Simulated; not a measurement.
# BNH (doublet): correlated methods under varied settings at distance B1–N2 = 1.711 Å

What do other methods and options give for BNH (doublet) at this geometry, and how long do they take?

Computed with an electronic-structure code, Gaussian basis. Level: the settings change from run to run.

24 further runs of the same task are left out: 5 for a known fault of the program, 16 that didn't finish, 3 set aside as unsound or not needed.

**1. The geometry**

The geometry derives from a PBE0/def2-TZVP stationary point (not a proven minimum). One bond is set to the value named and the two fragments are kept rigid.

3 atoms, charge 0, spin multiplicity 2.

Atoms are counted from 1 here; the program's logs count them from 0.

Bond lengths: B1–N2 1.711 Å, N2–H3 0.993 Å. Angles: B1–N2–H3 180.0°.

As a file:

```
B     0.00000    0.00000    1.47155
N     0.00000    0.00000   -0.23945
H     0.00000    0.00000   -1.23209
```

**2. BCCD on UHF/cc-pVDZ**

File in.yaml:

```yaml
crystal:
  periodic: [false, false, false]
  atoms:
    - {symbol: B, position_ang: [0.000000, 0.000000, 1.471546]}
    - {symbol: N, position_ang: [0.000000, 0.000000, -0.239454]}
    - {symbol: H, position_ang: [0.000000, 0.000000, -1.232093]}
basis:
  gaussian: {orbitals: cc-pVDZ}
magnetization: {spin_polarized: true, initial_magnetization: 1}
correlation: {method: bccd, electrons: outside_noble_gas, diis_vectors: 4}
output: {forces: true}
```

Command:

```bash
> dft run in.yaml --threads 1 --pin off --events-out ev --progress --plain --max-ram 2393MiB
```

The log of the run:

```text
Functional definition: HF
  name "HF"
  cite "Fock, Z. Phys. 61, 126 (1930) doi:10.1007/BF01340294"
  parent pbe
  exchange = exact_x
  correlation = 0
313 factors; integrals over basis functions are off by at most 1.3e-3 eV
mean field evaluation 1: about -2163.3289 eV, gradient 1.4e1 eV
mean field evaluation 2: about -2163.3293 eV, gradient 1.4e1 eV
mean field evaluation 4: about -2164.5173 eV, gradient 1.7e0 eV
mean field evaluation 8: about -2164.5646 eV, gradient 1.4e-2 eV
mean field evaluation 16: about -2164.5965 eV, gradient 1.7e-2 eV
mean field evaluation 32: about -2164.5646 eV, gradient 1.1e-2 eV
mean field evaluation 64: about -2162.0354 eV, gradient 1.5e-6 eV
mean field evaluation 96: about -2162.4904 eV, gradient 7.4e0 eV
mean field evaluation 128: about -2164.5623 eV, gradient 1.0e-1 eV
mean field evaluation 160: about -2162.0045 eV, gradient 1.2e0 eV
mean field evaluation 192: about -2162.9292 eV, gradient 3.3e0 eV
mean field evaluation 224: about -2153.0520 eV, gradient 2.0e1 eV
mean field evaluation 256: about -2160.3002 eV, gradient 2.3e0 eV
mean field evaluation 288: about -2160.4054 eV, gradient 5.9e0 eV
mean field evaluation 320: about -2163.7471 eV, gradient 1.6e-1 eV
mean field evaluation 352: about -2162.0353 eV, gradient 3.6e-2 eV
mean field evaluation 384: about -2164.5646 eV, gradient 2.2e-3 eV
mean field evaluation 416: about -2162.2253 eV, gradient 5.2e0 eV
mean field evaluation 448: about -2161.0774 eV, gradient 4.1e-4 eV
mean field evaluation 480: about -2161.9635 eV, gradient 2.6e0 eV
mean field evaluation 512: about -2160.6849 eV, gradient 2.3e-4 eV
mean field evaluation 544: about -2164.5232 eV, gradient 7.7e-1 eV
mean field evaluation 576: about -2163.6728 eV, gradient 4.0e-1 eV
mean field evaluation 608: about -2164.5205 eV, gradient 5.1e-1 eV
mean field evaluation 640: about -2161.9456 eV, gradient 2.3e0 eV
mean field evaluation 672: about -2162.0352 eV, gradient 9.6e-2 eV
mean field evaluation 704: about -2164.5646 eV, gradient 1.1e-2 eV
mean field evaluation 736: about -2159.5255 eV, gradient 5.2e0 eV
mean field evaluation 768: about -2162.0348 eV, gradient 2.2e-2 eV
mean field -2164.59653487 eV, -79.5474554403 hartree, gradient 1.5e-6 eV, S^2 0.973264; 12 other end points of the search recorded, 0 dependent functions left out
determinant -2164.59653487 eV, -79.5474554403 hartree, with singles and doubles -2170.79473298 eV, -79.7752350195 hartree
determinant -2163.74768914 eV, -79.5162609349 hartree, with singles and doubles -2169.81566890 eV, -79.7392550780 hartree
determinant -2162.31067174 eV, -79.4634515198 hartree, with singles and doubles -2169.53479506 eV, -79.7289331551 hartree
determinant -2162.03537333 eV, -79.4533344897 hartree, with singles and doubles -2167.15579576 eV, -79.6415065434 hartree
2 core orbitals not correlated: weight in the atoms' cores, before any rotation towards them, 1.000 or more for the frozen orbitals, at most 0.000 for the correlated occupied ones
reference -2164.59653487 eV, -79.5474554403 hartree; 5, 4 occupied and 26, 27 virtual orbitals, 313 factors
second order -5.17939227 eV of doubles, -0.00000000 eV of singles
cycle   1  -6.20925250 eV  change   -1.1e-2 eV  update   2.9e-2
cycle   2  -6.20584146 eV  change    3.4e-3 eV  update   1.4e-2
cycle   3  -6.19217626 eV  change    1.4e-2 eV  update   1.1e-2
cycle   4  -6.18715509 eV  change    5.0e-3 eV  update   7.7e-3
cycle   5  -6.19535024 eV  change   -8.2e-3 eV  update   5.6e-3
cycle   6  -6.19793064 eV  change   -2.6e-3 eV  update   3.9e-3
cycle   7  -6.20024143 eV  change   -2.3e-3 eV  update   2.8e-3
cycle   8  -6.20017951 eV  change    6.2e-5 eV  update   2.2e-3
cycle   9  -6.20114404 eV  change   -9.6e-4 eV  update   1.6e-3
cycle  10  -6.20002512 eV  change    1.1e-3 eV  update   9.1e-4
cycle  11  -6.19971008 eV  change    3.2e-4 eV  update   4.6e-4
cycle  12  -6.19984067 eV  change   -1.3e-4 eV  update   2.9e-4
cycle  13  -6.19976142 eV  change    7.9e-5 eV  update   1.9e-4
cycle  14  -6.19986058 eV  change   -9.9e-5 eV  update   1.1e-4
cycle  15  -6.19984838 eV  change    1.2e-5 eV  update   7.2e-5
cycle  16  -6.19985038 eV  change   -2.0e-6 eV  update   5.6e-5
cycle  17  -6.19984239 eV  change    8.0e-6 eV  update   4.4e-5
cycle  18  -6.19980423 eV  change    3.8e-5 eV  update   3.8e-5
cycle  19  -6.19981461 eV  change   -1.0e-5 eV  update   2.8e-5
cycle  20  -6.19980129 eV  change    1.3e-5 eV  update   2.0e-5
cycle  21  -6.19980773 eV  change   -6.4e-6 eV  update   1.6e-5
cycle  22  -6.19980902 eV  change   -1.3e-6 eV  update   7.9e-6
cycle  23  -6.19980874 eV  change    2.8e-7 eV  update   5.6e-6
cycle  24  -6.19980877 eV  change   -3.2e-8 eV  update   4.4e-6
cycle  25  -6.19980577 eV  change    3.0e-6 eV  update   2.4e-6
cycle  26  -6.19980673 eV  change   -9.6e-7 eV  update   1.5e-6
cycle  27  -6.19980598 eV  change    7.5e-7 eV  update   1.2e-6
cycle  28  -6.19980637 eV  change   -3.9e-7 eV  update   8.2e-7
cycle  29  -6.19980656 eV  change   -1.9e-7 eV  update   5.8e-7
cycle  30  -6.19980668 eV  change   -1.1e-7 eV  update   4.6e-7
WARN: the results are in doubt because among natural orbitals full CI differs from the method by -0.124 eV
the calculation of the forces begins
Total energy: -2170.79634155 eV, -79.7752941333 hartree
Atom 0 at     0.000000     0.000000     1.471546 Å, force    -0.000000     0.000109    -5.222602 eV/Å
Atom 1 at     0.000000     0.000000    -0.239454 Å, force    -0.000000    -0.000296     6.689706 eV/Å
Atom 2 at     0.000000     0.000000    -1.232093 Å, force    -0.000000     0.000187    -1.467103 eV/Å
Dipole moment:    -0.000000    -0.000009    -0.382911 e Å
In doubt: among natural orbitals full CI differs from the method by -0.124 eV
```

Wall time 2.8 s (1 thread of Arm Neoverse V2, shared host).

From the report: ⟨S²⟩ of the determinant 0.973 (pure doublet: 0.75); correlation -6.1998 eV; largest double amplitude 0.10. Mind the lines of doubt at the end of the log.

**3. MRCISD+Q(relaxed)(3,3)/6-31G**

File in.yaml:

```yaml
crystal:
  periodic: [false, false, false]
  atoms:
    - {symbol: B, position_ang: [0.000000, 0.000000, 1.471546]}
    - {symbol: N, position_ang: [0.000000, 0.000000, -0.239454]}
    - {symbol: H, position_ang: [0.000000, 0.000000, -1.232093]}
basis:
  gaussian: {orbitals: 6-31G}
magnetization: {spin_polarized: false, initial_magnetization: 1}
correlation: {method: fic_mrcisd_q_relaxed, electrons: outside_noble_gas, active_space: {window: {electrons: 3, orbitals: 3}}}
```

Same command.

The log of the run:

```text
Functional definition: HF
  name "HF"
  cite "Fock, Z. Phys. 61, 126 (1930) doi:10.1007/BF01340294"
  parent pbe
  exchange = exact_x
  correlation = 0
290 factors; integrals over basis functions are off by at most 2.7e-4 eV
mean field evaluation 1: about -2155.2345 eV, gradient 4.0e1 eV
mean field evaluation 2: about -2155.2360 eV, gradient 4.0e1 eV
mean field evaluation 4: about -2162.2053 eV, gradient 2.0e1 eV
mean field evaluation 8: about -2163.6799 eV, gradient 9.6e-2 eV
mean field evaluation 16: about -2161.2814 eV, gradient 2.2e0 eV
mean field evaluation 32: about -2150.1536 eV, gradient 3.3e1 eV
mean field evaluation 64: about -2160.6592 eV, gradient 6.7e0 eV
mean field evaluation 96: about -2157.8106 eV, gradient 1.1e0 eV
mean field -2163.67992713 eV, -79.5137707271 hartree, gradient 2.0e-6 eV, S^2 0.750000; 7 other end points of the search recorded, 0 dependent functions left out
reference -2163.67992713 eV, -79.5137707271 hartree; 7, 6 occupied and 13, 14 virtual orbitals, 290 factors
state -2164.18587291 eV, -79.5323638916 hartree
contracted CI cycle   1: correlation 0.00000000 eV, 0.0000000000 hartree, residual 1.50e1 eV
contracted CI cycle   2: correlation -3.25026806 eV, -0.1194451482 hartree, residual 3.23e0 eV
contracted CI cycle   3: correlation -3.50742978 eV, -0.1288956670 hartree, residual 1.68e0 eV
contracted CI cycle   4: correlation -3.57378554 eV, -0.1313341961 hartree, residual 6.55e-1 eV
contracted CI cycle   5: correlation -3.58472994 eV, -0.1317363953 hartree, residual 2.92e-1 eV
contracted CI cycle   6: correlation -3.58692850 eV, -0.1318171909 hartree, residual 1.03e-1 eV
contracted CI cycle   7: correlation -3.58717730 eV, -0.1318263344 hartree, residual 3.32e-2 eV
contracted CI cycle   8: correlation -3.58720335 eV, -0.1318272915 hartree, residual 1.32e-2 eV
contracted CI cycle   9: correlation -3.58720707 eV, -0.1318274283 hartree, residual 5.53e-3 eV
contracted CI cycle  10: correlation -3.58720785 eV, -0.1318274569 hartree, residual 2.25e-3 eV
contracted CI cycle  11: correlation -3.58720799 eV, -0.1318274620 hartree, residual 9.67e-4 eV
contracted CI cycle  12: correlation -3.58720801 eV, -0.1318274630 hartree, residual 3.96e-4 eV
state -2164.18587291 eV, -79.5323638916 hartree; corrected -2168.08732536 eV, -79.6757396245 hartree
Total energy: -2168.08732536 eV, -79.6757396245 hartree
```

Run time: 0.66 s. Hardware: 1 thread of Arm Neoverse V2, shared host.

From the report: 4 determinants; active occupations 1.92, 1.00, 0.08.

**4. HF/6-31G**

in.yaml, as its differences from that of step 3:

```diff
@@ -9,2 +9,3 @@
 magnetization: {spin_polarized: false, initial_magnetization: 1}
-correlation: {method: fic_mrcisd_q_relaxed, electrons: outside_noble_gas, active_space: {window: {electrons: 3, orbitals: 3}}}
+hamiltonian: {xc: hf}
+output: {orbitals: {seedname: orbitals}}
```

Launched as before.

The log of the run:

```text
Functional definition: HF
  name "HF"
  cite "Fock, Z. Phys. 61, 126 (1930) doi:10.1007/BF01340294"
  parent pbe
  exchange = exact_x
  correlation = 0
290 factors; integrals over basis functions are off by at most 2.7e-4 eV
mean field evaluation 1: about -2155.2345 eV, gradient 4.0e1 eV
mean field evaluation 2: about -2155.2360 eV, gradient 4.0e1 eV
mean field evaluation 4: about -2162.2053 eV, gradient 2.0e1 eV
mean field evaluation 8: about -2163.6799 eV, gradient 9.6e-2 eV
mean field evaluation 16: about -2155.2345 eV, gradient 4.0e1 eV
mean field evaluation 32: about -2163.6428 eV, gradient 2.7e0 eV
mean field -2163.67992713 eV, -79.5137707271 hartree, gradient 1.9e-5 eV, S^2 0.750000; 1 other end points of the search recorded, 0 dependent functions left out
reference -2163.67992713 eV, -79.5137707271 hartree; 7, 6 occupied and 13, 14 virtual orbitals, 290 factors
Total energy: -2163.67992713 eV, -79.5137707271 hartree
```

Run time: 0.12 s. Hardware: 1 thread of Arm Neoverse V2, shared host.

**5. MRCISD+Q(7,5)/6-31G**

in.yaml, as its differences from that of step 4:

```diff
@@ -9,3 +9,3 @@
 magnetization: {spin_polarized: false, initial_magnetization: 1}
-hamiltonian: {xc: hf}
-output: {orbitals: {seedname: orbitals}}
+hamiltonian: {pseudopotentials: {relativity: none}}
+correlation: {method: fic_mrcisd_q, electrons: all, active_space: {window: {electrons: 7, orbitals: 5}}}
```

Launched as before.

The log of the run:

```text
Functional definition: HF
  name "HF"
  cite "Fock, Z. Phys. 61, 126 (1930) doi:10.1007/BF01340294"
  parent pbe
  exchange = exact_x
  correlation = 0
290 factors; integrals over basis functions are off by at most 2.7e-4 eV
mean field evaluation 1: about -2155.2345 eV, gradient 4.0e1 eV
mean field evaluation 2: about -2155.2360 eV, gradient 4.0e1 eV
mean field evaluation 4: about -2162.2053 eV, gradient 2.0e1 eV
mean field evaluation 8: about -2163.6799 eV, gradient 9.6e-2 eV
mean field evaluation 16: about -2161.2814 eV, gradient 2.2e0 eV
mean field evaluation 32: about -2150.1536 eV, gradient 3.3e1 eV
mean field evaluation 64: about -2160.6592 eV, gradient 6.7e0 eV
mean field evaluation 96: about -2157.8106 eV, gradient 1.1e0 eV
mean field -2163.67992713 eV, -79.5137707271 hartree, gradient 2.0e-6 eV, S^2 0.750000; 7 other end points of the search recorded, 0 dependent functions left out
reference -2163.67992713 eV, -79.5137707271 hartree; 7, 6 occupied and 13, 14 virtual orbitals, 290 factors
state -2164.20689337 eV, -79.5331363793 hartree
contracted CI cycle   1: correlation 0.00000000 eV, 0.0000000000 hartree, residual 1.59e1 eV
contracted CI cycle   2: correlation -3.26181393 eV, -0.1198694512 hartree, residual 3.55e0 eV
contracted CI cycle   3: correlation -3.55028921 eV, -0.1304707221 hartree, residual 1.56e0 eV
contracted CI cycle   4: correlation -3.60123793 eV, -0.1323430528 hartree, residual 5.22e-1 eV
contracted CI cycle   5: correlation -3.60757988 eV, -0.1325761154 hartree, residual 1.92e-1 eV
contracted CI cycle   6: correlation -3.60831237 eV, -0.1326030339 hartree, residual 6.45e-2 eV
contracted CI cycle   7: correlation -3.60840378 eV, -0.1326063931 hartree, residual 2.23e-2 eV
contracted CI cycle   8: correlation -3.60841400 eV, -0.1326067687 hartree, residual 7.63e-3 eV
contracted CI cycle   9: correlation -3.60841538 eV, -0.1326068194 hartree, residual 2.75e-3 eV
contracted CI cycle  10: correlation -3.60841557 eV, -0.1326068262 hartree, residual 1.24e-3 eV
contracted CI cycle  11: correlation -3.60841561 eV, -0.1326068276 hartree, residual 5.49e-4 eV
state -2164.20689337 eV, -79.5331363793 hartree; corrected -2168.12699901 eV, -79.6771976044 hartree
state -2164.18685264 eV, -79.5323998960 hartree
contracted CI cycle   1: correlation 0.00000000 eV, 0.0000000000 hartree, residual 1.59e1 eV
contracted CI cycle   2: correlation -3.33010744 eV, -0.1223791911 hartree, residual 3.45e0 eV
contracted CI cycle   3: correlation -3.59696688 eV, -0.1321860947 hartree, residual 1.26e0 eV
contracted CI cycle   4: correlation -3.63329037 eV, -0.1335209582 hartree, residual 5.02e-1 eV
contracted CI cycle   5: correlation -3.63883212 eV, -0.1337246137 hartree, residual 2.11e-1 eV
contracted CI cycle   6: correlation -3.63973014 eV, -0.1337576155 hartree, residual 8.30e-2 eV
contracted CI cycle   7: correlation -3.63987799 eV, -0.1337630489 hartree, residual 3.08e-2 eV
contracted CI cycle   8: correlation -3.63989566 eV, -0.1337636983 hartree, residual 1.12e-2 eV
contracted CI cycle   9: correlation -3.63989786 eV, -0.1337637790 hartree, residual 4.54e-3 eV
contracted CI cycle  10: correlation -3.63989821 eV, -0.1337637920 hartree, residual 1.83e-3 eV
contracted CI cycle  11: correlation -3.63989826 eV, -0.1337637938 hartree, residual 6.84e-4 eV
state -2164.18685264 eV, -79.5323998960 hartree; corrected -2168.12652047 eV, -79.6771800183 hartree
state -2164.20689337 eV, -79.5331363793 hartree; corrected -2168.12699901 eV, -79.6771976044 hartree
2 active orbitals were swapped for others, from the solution at -2164.18666656 eV, -79.5323930576 hartree to that at -2164.20660971 eV, -79.5331259550 hartree; typed "places" are swapped only where nearly empty or full, and so, without "given_window_search", are "orbital_numbers", "shells" and a window whose orbitals a file names under [Active]
2 active orbitals were swapped for others, from the solution at -2164.18869345 eV, -79.5324675443 hartree to that at -2164.20660971 eV, -79.5331259550 hartree; typed "places" are swapped only where nearly empty or full, and so, without "given_window_search", are "orbital_numbers", "shells" and a window whose orbitals a file names under [Active]
Total energy: -2168.12699901 eV, -79.6771976044 hartree
```

It took 1.4 s on 1 thread of Arm Neoverse V2, shared host.

From the report: 26 determinants; active occupations 2.00, 2.00, 1.92, 1.00, 0.08.

**6. NEVPT2(3,8)/6-31G***

File in.yaml:

```yaml
crystal:
  periodic: [false, false, false]
  atoms:
    - {symbol: B, position_ang: [0.000000, 0.000000, 1.471546]}
    - {symbol: N, position_ang: [0.000000, 0.000000, -0.239454]}
    - {symbol: H, position_ang: [0.000000, 0.000000, -1.232093]}
basis:
  gaussian: {orbitals: "6-31G*"}
magnetization: {spin_polarized: false, initial_magnetization: 1}
correlation: {method: sc_nevpt2, electrons: outside_noble_gas, active_space: {window: {electrons: 3, orbitals: 8}, states: [{multiplicity: 2, weights: [1, 1, 1, 1]}]}}
```

Launched as before.

The log of the run:

```text
Functional definition: HF
  name "HF"
  cite "Fock, Z. Phys. 61, 126 (1930) doi:10.1007/BF01340294"
  parent pbe
  exchange = exact_x
  correlation = 0
539 factors; integrals over basis functions are off by at most 9.7e-8 eV
mean field evaluation 1: about -2155.4583 eV, gradient 4.1e1 eV
mean field evaluation 2: about -2155.4591 eV, gradient 4.1e1 eV
mean field evaluation 4: about -2162.6071 eV, gradient 2.0e1 eV
mean field evaluation 8: about -2164.0650 eV, gradient 1.3e-1 eV
mean field evaluation 16: about -2161.5853 eV, gradient 2.4e0 eV
mean field evaluation 32: about -2150.2365 eV, gradient 3.4e1 eV
mean field evaluation 64: about -2161.6218 eV, gradient 1.1e0 eV
mean field evaluation 96: about -2164.0644 eV, gradient 4.8e-1 eV
mean field -2164.06504698 eV, -79.5279236206 hartree, gradient 1.7e-6 eV, S^2 0.750000; 7 other end points of the search recorded, 0 dependent functions left out
reference -2164.06504698 eV, -79.5279236206 hartree; 7, 6 occupied and 25, 26 virtual orbitals, 539 factors
state -2164.89268624 eV, -79.5583388024 hartree
state -2164.86144569 eV, -79.5571907333 hartree
state -2160.28162772 eV, -79.3888855271 hartree
state -2160.26717404 eV, -79.3883543643 hartree
state -2164.89268624 eV, -79.5583388024 hartree; corrected -2169.31621524 eV, -79.7209004949 hartree
state -2164.86144569 eV, -79.5571907333 hartree; corrected -2169.29203489 eV, -79.7200118831 hartree
state -2160.28162772 eV, -79.3888855271 hartree; corrected -2164.57688142 eV, -79.5467331894 hartree
state -2160.26717404 eV, -79.3883543643 hartree; corrected -2164.57954042 eV, -79.5468309057 hartree
state -2165.13855361 eV, -79.5673742615 hartree
state -2163.37519174 eV, -79.5025719080 hartree
state -2161.45662547 eV, -79.4320658981 hartree
state -2159.24421802 eV, -79.3507614238 hartree
state -2165.13855361 eV, -79.5673742615 hartree; corrected -2169.69276801 eV, -79.7347385537 hartree
state -2163.37519174 eV, -79.5025719080 hartree; corrected -2168.32966057 eV, -79.6846452795 hartree
state -2161.45662547 eV, -79.4320658981 hartree; corrected -2165.94681051 eV, -79.5970771548 hartree
state -2159.24421802 eV, -79.3507614238 hartree; corrected -2164.14796833 eV, -79.5309709238 hartree
state -2165.13855361 eV, -79.5673742615 hartree; corrected -2169.69276801 eV, -79.7347385537 hartree
state -2163.37519174 eV, -79.5025719080 hartree; corrected -2168.32966057 eV, -79.6846452795 hartree
state -2161.45662547 eV, -79.4320658981 hartree; corrected -2165.94681051 eV, -79.5970771548 hartree
state -2159.24421802 eV, -79.3507614238 hartree; corrected -2164.14796833 eV, -79.5309709238 hartree
WARN: the results are in doubt because another end's mean lies 0.272 eV lower, and its corrected mean 0.088 eV higher
Total energy: -2167.02930185 eV, -79.6368579779 hartree
In doubt: another end's mean lies 0.272 eV lower, and its corrected mean 0.088 eV higher
```

Run time: 14 s. Hardware: 1 thread of Arm Neoverse V2, shared host.

From the report: 112 determinants; active occupations (of the averaged states) 1.21, 1.14, 0.37, 0.26, 0.01, 0.00, 0.00, 0.00. The program marks this result as in doubt; its last lines say why.

**7. All runs side by side**

Where basis and cores are those of an earlier FCI/6-31G run (-2168.1585 eV), and the state is the same kind, the miss against it is given. † marks a result that the program doubts.

| level | correlated | functions | energy (eV) | from FCI (meV) | time |
| --- | --- | --- | --- | --- | --- |
| BCCD on UHF/cc-pVDZ † | outside noble gas | 33 | -2170.7963 |  | 2.8 s |
| MRCISD+Q(relaxed)(3,3)/6-31G | outside noble gas | 20 | -2168.0873 | 71.2 | 0.66 s |
| HF/6-31G |  | 20 | -2163.6799 | 4478.6 | 0.12 s |
| MRCISD+Q(7,5)/6-31G | all | 20 | -2168.1270 |  | 1.4 s |
| NEVPT2(3,8)/6-31G* (mean of several states) † | outside noble gas | 32 | -2167.0293 |  | 14 s |

**8. Results**

```
quantity                                                value
    runs                                                    5
quickest                                     HF/6-31G, 0.12 s
 slowest  NEVPT2(3,8)/6-31G* (mean of several states) †, 14 s
```

In words: Total energies in different bases, with other cores or another treatment of relativity can't be set against each other. NEVPT2(3,8)/6-31G* (mean of several states) † took 113 times as long as HF/6-31G; the jobs differ in more than the method. Hartree-Fock, CASSCF and CASCI lack dynamic correlation by design.
